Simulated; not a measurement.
Zinc-blende CuBr, treated with LDA (plane waves, PAW).

Numerical settings: plane-wave cutoff 520 eV, 10×10×10 k mesh, Fermi–Dirac smearing 0.01 eV, no spin polarisation, scalar-relativistic PAW data made under PBE.

Energies at three volumes about the minimum:

| V (Å³/atom) | E − E_lowest (meV/atom) |
|---|---|
| 20.416 | 1.73 |
| 20.832 | 0.00 |
| 21.249 | 1.61 |

Problem. Fit a parabola by hand: where is the minimum, what lattice constant follows, and what is the bulk modulus?

Solution. Slopes: (0.00 − 1.73)/(20.832 − 20.416) = -4.159 and (1.61 − 0.00)/(21.249 − 20.832) = 3.861 meV/Å³. Curvature E″ = 2 × (3.861 − (-4.159))/(21.249 − 20.416) = 19.256 meV/Å⁶. From the middle of the first interval, the slope vanishes at V0 = 20.6240 − (-4.159)/19.256 = 20.840 Å³/atom. B = V0 E″ = 20.840 × 19.256 meV/Å³ × 0.1602 GPa per meV/Å³ = 64.3 GPa. With 8 atoms in the cube, a = (8 × 20.840)^(1/3) = 5.504 Å. The full Birch–Murnaghan fit to all volumes gives V0 = 20.831 Å³/atom and B0 = 64.2 GPa.

Measured, for comparison: bulk modulus 36.6 GPa (temperature not stated, not corrected to a static lattice; as tabulated in Gopakumar et al. (2017), arXiv:1612.07068); lattice constant a 5.676 Å (low temperature, extrapolated to low temperature; as tabulated in arXiv:1206.3780). Computed (rounded) less measured: bulk modulus +75 %.
